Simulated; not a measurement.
Task: Sb2S3 in space group Pnma (No. 62; Pearson symbol oP20) is relaxed with plane-wave PAW r²SCAN. What lattice parameters of the conventional cell result?

Result: a = 11.843 Å, b = 3.845 Å, c = 11.401 Å.

Task: Give the free coordinates with the occupied sites.

Result: In one choice of origin and axes:

```tsv
atom	site	symmetry	x	y	z
Sb	4c	.m.	0.1423	0.2500	0.5339
Sb	4c	.m.	0.4653	0.2500	0.3264
S	4c	.m.	0.1244	0.2500	0.9380
S	4c	.m.	0.0478	0.7500	0.3797
S	4c	.m.	0.3004	0.2500	0.1878
```

Task: Is it a metal or does it have a gap at this level?

Result: A gap of 1.56 eV, indirect.

Measured, for comparison: gap (eV) 1.73 [indirect, UV-vis, bulk at ambient condition; temperature not stated; as given in Phase transition mechanism and bandgap engineering of Sb2S3 at gigapascal pressures (2021), PMC9814834] against 1.56 (no spin–orbit coupling). The calculation is for a static lattice.

The cell was relaxed with r²SCAN under the symmetry of its start. A crystal of weakly bound chains computed without a dispersion correction: the cell and the soft elastic constants depend strongly on that. Spin–orbit coupling is left out wherever it is not named.

Potentials: the later of the program's two PAW sets.
